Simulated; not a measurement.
**AlBH2 (singlet): correlated methods under varied settings**

Aim: run AlBH2 (singlet) at one geometry under a spread of methods and options, and see what each costs and gives.

The runs use an electronic-structure code, Gaussian basis; the settings change from run to run.

9 further runs of the same task are left out: 2 that didn't finish, 7 set aside as unsound or not needed.

**1. The geometry**

The geometry is a PBE0/def2-TZVP stationary point (not a proven minimum).

4 atoms, charge 0, spin multiplicity 1.

Atoms are counted from 1 here; the program's logs count them from 0.

Bond lengths: B1–Al2 2.320 Å, Al2–H3 1.598 Å, Al2–H4 1.598 Å. Angles: B1–Al2–H3 121.2°, B1–Al2–H4 121.2°, H3–Al2–H4 117.7°.

**2. CCSD(T) on UHF/6-31G**

Contents of in.yaml:

```yaml
crystal:
  periodic: [false, false, false]
  atoms:
    - {symbol: B, position_ang: [0.000000, 0.000000, 1.731547]}
    - {symbol: Al, position_ang: [0.000000, 0.000000, -0.588094]}
    - {symbol: H, position_ang: [0.000000, -1.367107, -1.414802]}
    - {symbol: H, position_ang: [0.000000, 1.367107, -1.414802]}
basis:
  gaussian: {orbitals: 6-31G}
magnetization: {spin_polarized: true, initial_magnetization: 0}
correlation: {method: ccsd_t, electrons: outside_noble_gas}
accuracy: high
```

Command:

```console
$ dft run in.yaml --threads 1 --pin off --events-out ev --progress --plain --max-ram 2393MiB
```

What it wrote:

```text
Functional definition: HF
  name "HF"
  cite "Fock, Z. Phys. 61, 126 (1930) doi:10.1007/BF01340294"
  parent pbe
  exchange = exact_x
  correlation = 0
601 factors; integrals over basis functions are off by at most 3.2e-9 eV
mean field evaluation 1: about -7279.2480 eV, gradient 6.8e0 eV
mean field evaluation 2: about -7279.2509 eV, gradient 6.8e0 eV
mean field evaluation 4: about -7280.1502 eV, gradient 7.4e-1 eV
mean field evaluation 8: about -7280.1642 eV, gradient 8.5e-4 eV
mean field evaluation 16: about -7280.2927 eV, gradient 7.7e-1 eV
mean field evaluation 32: about -7280.6187 eV, gradient 6.8e-1 eV
mean field evaluation 64: about -7277.7031 eV, gradient 4.8e-2 eV
mean field evaluation 96: about -7277.9296 eV, gradient 4.5e-2 eV
mean field evaluation 128: about -7280.2047 eV, gradient 1.8e-8 eV
mean field evaluation 160: about -7280.6448 eV, gradient 9.7e-2 eV
mean field evaluation 192: about -7280.5455 eV, gradient 8.6e-1 eV
mean field evaluation 224: about -7277.3013 eV, gradient 1.3e1 eV
mean field evaluation 256: about -7278.2368 eV, gradient 3.1e0 eV
mean field evaluation 288: about -7279.8364 eV, gradient 4.3e-3 eV
mean field evaluation 320: about -7278.4277 eV, gradient 6.7e0 eV
mean field evaluation 352: about -7279.8364 eV, gradient 5.6e-3 eV
mean field evaluation 384: about -7278.2988 eV, gradient 4.0e-1 eV
mean field evaluation 416: about -7277.6703 eV, gradient 8.6e-1 eV
mean field evaluation 448: about -7279.8364 eV, gradient 4.9e-4 eV
mean field evaluation 480: about -7278.3188 eV, gradient 3.4e-3 eV
mean field evaluation 512: about -7280.2047 eV, gradient 4.5e-4 eV
mean field evaluation 544: about -7280.1642 eV, gradient 1.0e-2 eV
mean field evaluation 576: about -7280.1773 eV, gradient 6.5e-1 eV
mean field evaluation 608: about -7277.9295 eV, gradient 4.4e-2 eV
mean field evaluation 640: about -7277.6988 eV, gradient 4.5e-2 eV
mean field evaluation 672: about -7280.1624 eV, gradient 2.0e-1 eV
mean field evaluation 704: about -7280.2047 eV, gradient 2.8e-3 eV
mean field evaluation 736: about -7278.3188 eV, gradient 7.2e-4 eV
mean field evaluation 768: about -7277.7918 eV, gradient 1.2e0 eV
mean field evaluation 800: about -7277.9296 eV, gradient 9.1e-3 eV
mean field evaluation 832: about -7280.1595 eV, gradient 5.1e-1 eV
mean field evaluation 864: about -7280.2047 eV, gradient 6.4e-3 eV
mean field evaluation 896: about -7278.3146 eV, gradient 2.0e-1 eV
mean field evaluation 928: about -7276.9139 eV, gradient 4.9e0 eV
mean field evaluation 960: about -7277.8619 eV, gradient 5.5e-1 eV
mean field evaluation 992: about -7276.3257 eV, gradient 4.7e0 eV
mean field evaluation 1024: about -7280.2047 eV, gradient 3.8e-3 eV
mean field evaluation 1056: about -7276.5023 eV, gradient 2.2e0 eV
mean field evaluation 1088: about -7274.9862 eV, gradient 6.9e-4 eV
mean field -7280.64582531 eV, -267.5587990812 hartree, gradient 2.4e-8 eV, S^2 0.799151; 23 other end points of the search recorded, 0 dependent functions left out
determinant -7280.64582531 eV, -267.5587990812 hartree, with singles and doubles -7283.10483937 eV, -267.6491661811 hartree
determinant -7280.20471467 eV, -267.5425885641 hartree, with singles and doubles -7282.83680746 eV, -267.6393161901 hartree
determinant -7279.83639708 eV, -267.5290531424 hartree, with singles and doubles -7282.37439185 eV, -267.6223227300 hartree
determinant -7278.31876623 eV, -267.4732812372 hartree, with singles and doubles -7281.07519736 eV, -267.5745782128 hartree
determinant -7277.92962661 eV, -267.4589806199 hartree, with singles and doubles -7280.87845597 eV, -267.5673481003 hartree
determinant -7280.64582531 eV, -267.5587990812 hartree, with singles and doubles -7283.10772047 eV, -267.6492720597 hartree
determinant -7280.20471467 eV, -267.5425885641 hartree, with singles and doubles -7282.93508242 eV, -267.6429277281 hartree
determinant -7280.16424402 eV, -267.5411012951 hartree, with singles and doubles -7283.04254108 eV, -267.6468767613 hartree
determinant -7277.69874852 eV, -267.4504960067 hartree, with singles and doubles -7281.01338443 eV, -267.5723066297 hartree
6 core orbitals not correlated: weight in the atoms' cores, before any rotation towards them, 1.000 or more for the frozen orbitals, at most 0.000 for the correlated occupied ones
reference -7280.64582531 eV, -267.5587990812 hartree; 4, 4 occupied and 16, 16 virtual orbitals, 601 factors
second order -1.59759963 eV of doubles, -0.00000000 eV of singles
cycle   1  -2.46189435 eV  change    8.2e-7 eV  update   2.3e-6
cycle   2  -2.46189357 eV  change    7.8e-7 eV  update   1.6e-6
cycle   3  -2.46189334 eV  change    2.3e-7 eV  update   8.9e-7
cycle   4  -2.46189322 eV  change    1.2e-7 eV  update   7.8e-7
cycle   5  -2.46189339 eV  change   -1.7e-7 eV  update   7.1e-7
cycle   6  -2.46189343 eV  change   -3.7e-8 eV  update   6.8e-7
cycle   7  -2.46189355 eV  change   -1.2e-7 eV  update   6.7e-7
cycle   8  -2.46189379 eV  change   -2.4e-7 eV  update   6.5e-7
cycle   9  -2.46189372 eV  change    6.6e-8 eV  update   5.8e-7
cycle  10  -2.46189318 eV  change    5.4e-7 eV  update   4.4e-7
cycle  11  -2.46189287 eV  change    3.1e-7 eV  update   1.9e-7
cycle  12  -2.46189273 eV  change    1.4e-7 eV  update   1.0e-7
cycle  13  -2.46189271 eV  change    2.0e-8 eV  update   4.7e-8
cycle  14  -2.46189272 eV  change   -1.5e-8 eV  update   2.1e-8
cycle  15  -2.46189272 eV  change   5.9e-10 eV  update   1.1e-8
cycle  16  -2.46189271 eV  change    7.1e-9 eV  update   6.1e-9
cycle  17  -2.46189271 eV  change    7.5e-9 eV  update   4.4e-9
cycle  18  -2.46189270 eV  change    4.2e-9 eV  update   3.1e-9
cycle  19  -2.46189270 eV  change   6.5e-10 eV  update   1.9e-9
cycle  20  -2.46189270 eV  change  -2.5e-10 eV  update   1.3e-9
cycle  21  -2.46189270 eV  change  -1.6e-10 eV  update   1.0e-9
cycle  22  -2.46189270 eV  change  -1.8e-10 eV  update  8.4e-10
perturbative correction -0.05664509 eV, -0.0020816686 hartree
WARN: the results are in doubt because among natural orbitals full CI differs from the method by +0.110 eV
Total energy: -7283.16436310 eV, -267.6513536379 hartree
In doubt: among natural orbitals full CI differs from the method by +0.110 eV
```

Wall time 6 s (1 thread of Arm Neoverse N1, shared host).

From the report: ⟨S²⟩ of the determinant 0.799 (pure singlet: 0.00); correlation -2.5185 eV; T1 0.027; largest double amplitude 0.07. The determinant is far from a pure spin state, so its energy mixes those of several spin states (harmless only where they are near-degenerate, as at dissociation). Mind the lines of doubt at the end of the log.

**3. NEVPT2(2,2)/STO-3G**

in.yaml, as its differences from that of step 2:

```diff
@@ -8,5 +8,3 @@
 basis:
-  gaussian: {orbitals: 6-31G}
-magnetization: {spin_polarized: true, initial_magnetization: 0}
-correlation: {method: ccsd_t, electrons: outside_noble_gas}
-accuracy: high
+  gaussian: {orbitals: STO-3G, point_charges: [{charge: 0.50, position_ang: [4.353, -0.723, -0.093]}]}
+correlation: {method: sc_nevpt2, electrons: valence, active_space: {window: {electrons: 2, orbitals: 2}}}
```

Launched as before.

What it wrote:

```text
Functional definition: HF
  name "HF"
  cite "Fock, Z. Phys. 61, 126 (1930) doi:10.1007/BF01340294"
  parent pbe
  exchange = exact_x
  correlation = 0
179 factors; integrals over basis functions are off by at most 8.3e-5 eV
mean field evaluation 1: about -7190.3930 eV, gradient 1.4e1 eV
mean field evaluation 2: about -7190.3980 eV, gradient 1.4e1 eV
mean field evaluation 4: about -7191.9400 eV, gradient 6.3e-1 eV
mean field evaluation 8: about -7191.9419 eV, gradient 1.7e-6 eV
mean field -7191.94185813 eV, -264.2989884131 hartree, gradient 2.9e-6 eV, S^2 0.000000; 0 other end points of the search recorded, 0 dependent functions left out; unrestricted orbitals would lower it
reference -7191.94185813 eV, -264.2989884131 hartree; 10, 10 occupied and 6, 6 virtual orbitals, 179 factors
state -7192.54281706 eV, -264.3210732463 hartree
state -7192.54281706 eV, -264.3210732463 hartree; corrected -7193.78720803 eV, -264.3668037712 hartree
state -7192.49103608 eV, -264.3191703303 hartree
state -7192.49103608 eV, -264.3191703303 hartree; corrected -7193.70764348 eV, -264.3638798277 hartree
state -7192.54281706 eV, -264.3210732463 hartree; corrected -7193.78720803 eV, -264.3668037712 hartree
2 active orbitals were swapped for others, from the solution at -7192.49101002 eV, -264.3191693727 hartree to that at -7192.54231286 eV, -264.3210547172 hartree; typed "places" are swapped only where nearly empty or full, and so, without "given_window_search", are "orbital_numbers", "shells" and a window whose orbitals a file names under [Active]
Total energy: -7193.78720803 eV, -264.3668037712 hartree
```

Run time: 0.33 s. Hardware: 1 thread of Arm Neoverse N1, shared host.

From the report: 4 determinants; active occupations 1.91, 0.09.

**4. NEVPT4(SD)(10,6)/6-31G**

Contents of in.yaml:

```yaml
crystal:
  periodic: [false, false, false]
  atoms:
    - {symbol: B, position_ang: [0.000000, 0.000000, 1.731547]}
    - {symbol: Al, position_ang: [0.000000, 0.000000, -0.588094]}
    - {symbol: H, position_ang: [0.000000, -1.367107, -1.414802]}
    - {symbol: H, position_ang: [0.000000, 1.367107, -1.414802]}
basis:
  gaussian: {orbitals: 6-31G}
correlation: {method: fic_nevpt4_sd, electrons: all, active_space: {window: {electrons: 10, orbitals: 6}}}
accuracy: high
scf: {lower_state_search: full}
```

The command is unchanged.

What it wrote:

```text
Functional definition: HF
  name "HF"
  cite "Fock, Z. Phys. 61, 126 (1930) doi:10.1007/BF01340294"
  parent pbe
  exchange = exact_x
  correlation = 0
601 factors; integrals over basis functions are off by at most 3.2e-9 eV
mean field evaluation 1: about -7279.2480 eV, gradient 9.6e0 eV
mean field evaluation 2: about -7279.2509 eV, gradient 9.7e0 eV
mean field evaluation 4: about -7280.1502 eV, gradient 1.0e0 eV
mean field evaluation 8: about -7280.1642 eV, gradient 9.7e-4 eV
mean field evaluation 16: about -7277.5701 eV, gradient 4.0e0 eV
mean field evaluation 32: about -7277.5701 eV, gradient 4.0e0 eV
mean field -7280.16424402 eV, -267.5411012951 hartree, gradient 1.7e-8 eV, S^2 0.000000; 3 other end points of the search recorded, 0 dependent functions left out; unrestricted orbitals would lower it
reference -7280.16424402 eV, -267.5411012951 hartree; 10, 10 occupied and 16, 16 virtual orbitals, 601 factors
state -7280.68445792 eV, -267.5602188033 hartree
state -7280.68445792 eV, -267.5602188033 hartree; corrected -7282.88531315 eV, -267.6410987411 hartree
state -7280.56788746 eV, -267.5559349179 hartree
state -7280.56788746 eV, -267.5559349179 hartree; corrected -7282.79567667 eV, -267.6378046615 hartree
state -7280.68445792 eV, -267.5602188033 hartree; corrected -7282.88531315 eV, -267.6410987411 hartree
the orbitals are reached from a further start. From the first start the search ends at -7280.56788746 eV, -267.5559349179 hartree
WARN: 3 active orbitals are nearly empty or full. The corrections depend on them more than the energy does, and are more stable in an active space without them
Total energy: -7282.88531315 eV, -267.6410987411 hartree
```

Run time: 3.9 s. Hardware: 1 thread of Arm Neoverse N1, shared host.

From the report: 18 determinants; active occupations 2.00, 2.00, 2.00, 2.00, 1.92, 0.09. The report marks this result as in doubt.

**5. CCSD/6-31G**

in.yaml, as its differences from that of step 4:

```diff
@@ -9,4 +9,6 @@
   gaussian: {orbitals: 6-31G}
-correlation: {method: fic_nevpt4_sd, electrons: all, active_space: {window: {electrons: 10, orbitals: 6}}}
-accuracy: high
-scf: {lower_state_search: full}
+magnetization: {spin_polarized: true, initial_magnetization: 0}
+hamiltonian: {xc: {name: r2SCAN}}
+correlation: {method: ccsd, electrons: valence}
+scf: {lower_state_search: light}
+output: {forces: true}
```

Launched as before.

What it wrote:

```text
Functional definition: r2SCAN
  name "r2SCAN"
  cite "Furness, Kaplan, Ning, Perdew & Sun, J. Phys. Chem. Lett. 11, 8208 (2020) doi:10.1021/acs.jpclett.0c02405"
  cite "Furness, Kaplan, Ning, Perdew & Sun, J. Phys. Chem. Lett. 11, 9248 (2020) doi:10.1021/acs.jpclett.0c03077"
  parent r2scan
  parameter k0 = 0.174
  parameter k1 = 0.065
  parameter a1 = 4.9479
  exchange = r2scan_x(k0 = k0, k1 = k1, a1 = a1)
  correlation = r2scan_c
328 factors; integrals over basis functions are off by at most 1.5e-4 eV
mean field evaluation 1: about -7297.2863 eV, gradient 6.6e0 eV
mean field evaluation 2: about -7297.2826 eV, gradient 6.6e0 eV
mean field evaluation 4: about -7297.6855 eV, gradient 7.9e-1 eV
mean field evaluation 8: about -7297.6928 eV, gradient 2.2e-3 eV
mean field evaluation 16: about -7297.8217 eV, gradient 8.5e-1 eV
mean field evaluation 32: about -7298.1135 eV, gradient 5.9e-1 eV
mean field evaluation 64: about -7295.1834 eV, gradient 6.6e0 eV
mean field evaluation 96: about -7297.8409 eV, gradient 1.8e-1 eV
mean field evaluation 128: about -7297.8224 eV, gradient 1.4e0 eV
mean field evaluation 160: about -7296.7500 eV, gradient 5.2e0 eV
mean field evaluation 192: about -7297.8417 eV, gradient 3.8e-4 eV
mean field -7298.14294137 eV, -268.2018062365 hartree, gradient 2.0e-6 eV, S^2 0.825813; 18 other end points of the search recorded, 0 dependent functions left out
6 core orbitals not correlated: weight in the atoms' cores, before any rotation towards them, 1.000 or more for the frozen orbitals, at most 0.000 for the correlated occupied ones
reference -7280.38211634 eV, -267.5491079551 hartree; 4, 4 occupied and 16, 16 virtual orbitals, 328 factors
second order -1.75507188 eV of doubles, -0.15164598 eV of singles
cycle   1  -2.34319210 eV  change   -4.4e-1 eV  update   6.9e-2
cycle   2  -2.60029809 eV  change   -2.6e-1 eV  update   3.6e-2
cycle   3  -2.65011213 eV  change   -5.0e-2 eV  update   1.8e-2
cycle   4  -2.66921772 eV  change   -1.9e-2 eV  update   1.2e-2
cycle   5  -2.67915768 eV  change   -9.9e-3 eV  update   7.2e-3
cycle   6  -2.68180731 eV  change   -2.6e-3 eV  update   3.9e-3
cycle   7  -2.68255461 eV  change   -7.5e-4 eV  update   2.1e-3
cycle   8  -2.68320605 eV  change   -6.5e-4 eV  update   9.1e-4
cycle   9  -2.68298165 eV  change    2.2e-4 eV  update   5.5e-4
cycle  10  -2.68295897 eV  change    2.3e-5 eV  update   4.3e-4
cycle  11  -2.68292986 eV  change    2.9e-5 eV  update   3.9e-4
cycle  12  -2.68299832 eV  change   -6.8e-5 eV  update   3.6e-4
cycle  13  -2.68293872 eV  change    6.0e-5 eV  update   3.3e-4
cycle  14  -2.68259798 eV  change    3.4e-4 eV  update   2.6e-4
cycle  15  -2.68234990 eV  change    2.5e-4 eV  update   1.6e-4
cycle  16  -2.68231524 eV  change    3.5e-5 eV  update   9.2e-5
cycle  17  -2.68233816 eV  change   -2.3e-5 eV  update   4.8e-5
cycle  18  -2.68234148 eV  change   -3.3e-6 eV  update   2.9e-5
cycle  19  -2.68232254 eV  change    1.9e-5 eV  update   1.8e-5
cycle  20  -2.68231072 eV  change    1.2e-5 eV  update   1.0e-5
cycle  21  -2.68230448 eV  change    6.2e-6 eV  update   5.6e-6
cycle  22  -2.68230253 eV  change    2.0e-6 eV  update   2.6e-6
cycle  23  -2.68230106 eV  change    1.5e-6 eV  update   1.3e-6
cycle  24  -2.68230034 eV  change    7.2e-7 eV  update   8.5e-7
cycle  25  -2.68230033 eV  change    1.6e-8 eV  update   6.0e-7
cycle  26  -2.68230069 eV  change   -3.7e-7 eV  update   4.9e-7
cycle  27  -2.68230096 eV  change   -2.7e-7 eV  update   4.3e-7
cycle  28  -2.68230116 eV  change   -1.9e-7 eV  update   3.8e-7
cycle  29  -2.68230129 eV  change   -1.3e-7 eV  update   3.2e-7
cycle  30  -2.68230139 eV  change   -1.0e-7 eV  update   2.5e-7
the calculation of the forces begins
Total energy: -7283.06441773 eV, -267.6476807132 hartree
Atom 0 at     0.000000     0.000000     1.731547 Å, force     0.000000    -0.000000    -0.367938 eV/Å
Atom 1 at     0.000000     0.000000    -0.588094 Å, force    -0.000000     0.000000     0.692218 eV/Å
Atom 2 at     0.000000    -1.367107    -1.414802 Å, force     0.000000    -0.404223    -0.162140 eV/Å
Atom 3 at     0.000000     1.367107    -1.414802 Å, force     0.000000     0.404223    -0.162140 eV/Å
Dipole moment:    -0.000000     0.000000    -0.011193 e Å
```

Wall time 31 s (1 thread of Arm Neoverse N1, shared host).

From the report: ⟨S²⟩ of the determinant 0.826 (pure singlet: 0.00); correlation -2.6823 eV; T1 0.036; largest double amplitude 0.07. The determinant is far from a pure spin state, so its energy mixes those of several spin states (harmless only where they are near-degenerate, as at dissociation). The orbitals are Kohn-Sham ones, so correlation energy and T1 don't compare with those on Hartree-Fock orbitals.

**6. The runs in one table**

Where basis and cores are those of an earlier FCI/6-31G run (-7283.1232 eV), and the state is the same kind, the miss against it is given. † marks a result that the program doubts.

```
                                     level         correlated  functions  energy (eV)  from FCI (meV)    time
                    CCSD(T) on UHF/6-31G †  outside noble gas         26   -7283.1644           -41.2     6 s
NEVPT2(2,2)/STO-3G (beside a point charge)            valence         16   -7193.7872                  0.33 s
                  NEVPT4(SD)(10,6)/6-31G †                all         26   -7282.8853                   3.9 s
           CCSD/6-31G (on r2SCAN orbitals)            valence         26   -7283.0644            58.8    31 s
```

**7. Results**

| quantity | value |
| --- | --- |
| runs | 4 |
| quickest | NEVPT2(2,2)/STO-3G (beside a point charge), 0.33 s |
| slowest | CCSD/6-31G (on r2SCAN orbitals), 31 s |

In words: Total energies in different bases, with other cores or another treatment of relativity can't be set against each other. CCSD/6-31G (on r2SCAN orbitals) took 92 times as long as NEVPT2(2,2)/STO-3G (beside a point charge); the jobs differ in more than the method. Among the correlated runs with a miss given, it spans -41 to +59 meV. Cores frozen from Kohn-Sham orbitals shift the total energy.
